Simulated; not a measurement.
InSb (zinc blende, space group No. 216), LDA (plane waves, PAW), all energies at zero smearing, with the estimated change up to a 700 eV cutoff added, with one set of potentials and settings (totals compare only within such a set). Cell of 2 atoms (1 In, 1 Sb): -11793.276 eV.

```json
[
 {"element": "In", "reference phase": "I4/mmm, 1 atoms in the cell", "E (eV/atom)": "-5457.2167"},
 {"element": "Sb", "reference phase": "R-3m, 2 atoms in the cell", "E (eV/atom)": "-6335.8853"}
]
```

Formation energy per atom, worked out: (-11793.276 − 1×(-5457.2167) − 1×(-6335.8853))/2 = -0.087 eV/atom (-8 kJ per mol of atoms), at 0 K, without zero-point energy or fitted corrections.

Measured, for comparison: ΔH_f (eV/atom) -0.16 [room temperature; 298 K; as given in Yubo Zhang, Daniil A. Kitchaev, Julia Yang et al., npj Computational Materials (2018), doi:10.1038/s41524-018-0065-z] against -0.09. The calculation is for a static lattice.

Space group F-43m (zinc blende). The LDA relaxation kept the symmetry of its start. The references are the lowest solids computed at this level, not always the standard phases. Scalar-relativistic: spin–orbit coupling is off unless named, which matters more the heavier the elements.

Potentials: the earlier of the program's two PAW sets. The files were generated under PBE; for other functionals the program regenerates the frozen cores, and for LDA and PBEsol the local potential too.
